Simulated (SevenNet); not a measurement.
Chalcopyrite ZnSiP2

These are the machine-learned potential SevenNet-0 (trained on PBE and PBE+U data) values and carry that method's errors.

Cell: relaxed at this level.

```yaml
equilibrium_lattice_constant_a: 5.418 Å
c axis length: 10.540 Å
```

Measured, for comparison: lattice constant a 5.399 Å, lattice parameter c 10.450 Å (293 K, no zero-point or thermal correction; as tabulated in Martinez et al. (2015), arXiv:1506.05371). Computed (rounded) less measured: lattice constant a +0.4 %, lattice parameter c +0.9 %.

A machine-learned potential is trained on density-functional data: it inherits that level's misses and adds fitting errors of its own.
